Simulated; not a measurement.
According to the unnamed program at the PBE level (PAW), ZrSe2 in the CdI2 type structure (P-3m1) relaxes to a = 3.801 Å, c = 6.890 Å. Zr has 6 nearest neighbours from 2.71 Å (octahedral); Se has 3 nearest neighbours from 2.71 Å (trigonal pyramidal). Its formation energy from the elements is -1.36 eV/atom, with no fitted shifts.

The Kohn–Sham gap is 0.41 eV (indirect). The valence maximum lies at Γ and the conduction minimum at L (3 equivalent valleys).

Measured, for comparison: gap (eV) 1.18 [fundamental, indirect; temperature not stated; sources disagree; as given in Miłosz Rybak, Tomasz Woźniak, Magdalena Birowska et al., Nanomaterials (2022), arXiv:2210.12074] against 0.41 (no spin–orbit coupling); a (Å) 3.770 [temperature not stated; as given in Torbjörn Björkman, The Journal of Chemical Physics (2014), arXiv:1406.2436] against 3.801; c (Å) 6.122 [temperature not stated; as given in Torbjörn Björkman, The Journal of Chemical Physics (2014), arXiv:1406.2436] against 6.890. The calculation is for a static lattice.

The PBE relaxation kept the symmetry of its start. No spin polarisation was allowed. A crystal of weakly bound layers computed without a dispersion correction: the cell and the soft elastic constants depend strongly on that. The references are the lowest solids computed at this level, not always the standard phases. Scalar-relativistic: spin–orbit coupling is off unless named, which matters more the heavier the elements.

Potentials: the earlier of the program's two PAW sets.
